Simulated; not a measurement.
# SnSe, first-principles data

SnSe:
```
SnSe
1.0
   11.51219     0.00000     0.00000
    0.00000     4.17434     0.00000
    0.00000     0.00000     4.37092
Sn Se
4 4
Direct
  0.61870   0.75000   0.40758
  0.38130   0.25000   0.59242
  0.88130   0.25000   0.90758
  0.11870   0.75000   0.09242
  0.14263   0.25000   0.52265
  0.85737   0.75000   0.47735
  0.35737   0.75000   0.02265
  0.64263   0.25000   0.97735
```

Space group Pnma (No. 62); conventional cell a = 11.512 Å, b = 4.174 Å, c = 4.371 Å, α = β = γ = 90.00°.

Method: DFT-PBE+D3(BJ) with PAW potentials. The cell and atoms are relaxed at this level. Other levels are named where they apply.

### Cell and energy

| Quantity | Result |
|---|---|
| Volume per atom | 26.26 Å³ |
| Density | 6.25 g/cm³ |
| Formation energy from the elements (no fitted shifts) | -0.46 eV/atom |

### Electronic structure

| Quantity | Value |
|---|---|
| Band gap | 0.43 eV (indirect) |
| Valence-band maximum | on the Γ–Z line, 70 % of the way from Γ (k = 0.000, 0.000, 0.352 in fractions of the reciprocal vectors) |
| Conduction-band minimum | on the Y–Γ line, 35 % of the way from Y (k = 0.000, 0.327, 0.000 in fractions of the reciprocal vectors) (2 equivalent valleys) |
| Smallest direct gap on the standard path | 0.53 eV |
| Electron effective mass | 0.063, 0.13, 3.2 mₑ (principal values) |
| Electron effective mass with spin–orbit coupling | 0.064, 0.13, 1.1 mₑ (principal values) |
| Hole effective mass | 0.13, 0.24, 0.55 mₑ (principal values) |
| Hole effective mass with spin–orbit coupling | 0.13, 0.24, 0.51 mₑ (principal values) |
| Gap with spin–orbit coupling | 0.39 eV |

Measured values beside these (the calculation is for a static lattice, so differences also hold thermal and zero-point effects unless the basis says static lattice):

```tsv
quantity	measured	PBE+D3(BJ)	basis and source
gap (eV)	0.91	0.43 (0.39 with spin–orbit coupling)	compiled measured gap; kind and temperature not stated; temperature not stated; as given in Manish Kothakonda, Aaron D. Kaplan, Eric B. Isaacs et al., ACS Materials Au (2022), arXiv:2208.02841
```

Symmetry was held in the PBE+D3(BJ) relaxation. The references are the lowest solids computed at this level, not always the standard phases. Scalar-relativistic: spin–orbit coupling is off unless named, which matters more the heavier the elements.

Potentials: the earlier of the program's two PAW sets.
